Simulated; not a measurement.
Hf3N4 in space group I-43d (No. 220; Hf on 12a, N on 16c) is relaxed with LDA in a plane-wave PAW code. What lattice parameters of the conventional cell result?

a = 6.597 Å.

Give the free coordinates with the occupied sites.

In one choice of origin and axes:

```
atom  site  symmetry       x       y       z
----  ----  --------  ------  ------  ------
Hf     12a      -4..  0.0000  0.2500  0.3750
N      16c       .3.  0.0706  0.0706  0.0706
```

Is it a metal or does it have a gap at this level?

A gap of 1.01 eV, direct.

Measured, for comparison: gap (eV) 1.80 [N 1s X-ray absorption and emission; temperature not stated; as given in Mikhail Yablonskikh, Dmytro Dzivenko, Judith Bourguille et al., physica status solidi (a) (2013), doi:10.1002/pssa.201330338] against 1.01 (no spin–orbit coupling). The calculation is for a static lattice.

The LDA relaxation kept the symmetry of its start. No spin polarisation was allowed. Spin–orbit coupling is left out wherever it is not named.

Potentials: the later of the program's two PAW sets.
